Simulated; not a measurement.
SnTe (rock salt, Fm-3m), plane-wave PAW r²SCAN, all energies at zero smearing, with the estimated change up to a 700 eV cutoff added, with one set of potentials and settings (totals compare only within such a set). Cell of 2 atoms (1 Te, 1 Sn): -13033.985 eV.

| element | reference phase | E (eV/atom) |
|---|---|---|
| Te | P3_121, 3 atoms in the cell | -6994.8235 |
| Sn | Fd-3m, 2 atoms in the cell | -6038.6401 |

Formation energy per atom, worked out: (-13033.985 − 1×(-6994.8235) − 1×(-6038.6401))/2 = -0.261 eV/atom (-25 kJ per mol of atoms), at 0 K, without zero-point energy or fitted corrections.

Measured, for comparison: ΔH_f (eV/atom) -0.31 [room temperature; 298 K; as given in Amanda Wang, Ryan Kingsbury, Matthew McDermott et al., Scientific Reports (2021), doi:10.1038/s41598-021-94550-5] against -0.26. The calculation is for a static lattice.

The r²SCAN relaxation kept the symmetry of its start. At this level the phase is dynamically unstable (imaginary phonons). The references are the lowest solids computed at this level, not always the standard phases. Scalar-relativistic: spin–orbit coupling is off unless named, which matters more the heavier the elements.

Potentials: the later of the program's two PAW sets.
